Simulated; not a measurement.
Results of Hartree–Fock (plane waves, PAW) for cubic ReO3.

Numerical settings: plane-wave cutoff 460 eV, 8×8×8 k mesh, Fermi–Dirac smearing 0.05 eV, no spin polarisation, scalar-relativistic PAW data made under PBE.

Energies at three volumes about the minimum:

| V (Å³/atom) | E − E_lowest (meV/atom) |
|---|---|
| 12.275 | 5.96 |
| 12.532 | 0.00 |
| 12.845 | 7.98 |

**Question.** Fit a parabola by hand: where is the minimum, what lattice constant follows, and what is the bulk modulus?

**Answer.** Slopes: (0.00 − 5.96)/(12.532 − 12.275) = -23.191 and (7.98 − 0.00)/(12.845 − 12.532) = 25.495 meV/Å³. Curvature E″ = 2 × (25.495 − (-23.191))/(12.845 − 12.275) = 170.828 meV/Å⁶. From the middle of the first interval, the slope vanishes at V0 = 12.4035 − (-23.191)/170.828 = 12.539 Å³/atom. B = V0 E″ = 12.539 × 170.828 meV/Å³ × 0.1602 GPa per meV/Å³ = 343 GPa. With 4 atoms in the cube, a = (4 × 12.539)^(1/3) = 3.688 Å. The full Birch–Murnaghan fit to all volumes gives V0 = 12.534 Å³/atom and B0 = 344 GPa.

Measured, for comparison: lattice constant a 3.750 Å (12 K, zero-point motion not removed; as tabulated in Božin et al. (2012), arXiv:1206.7116).

Note: the run has no spin polarisation, so it can have missed a magnetic state.
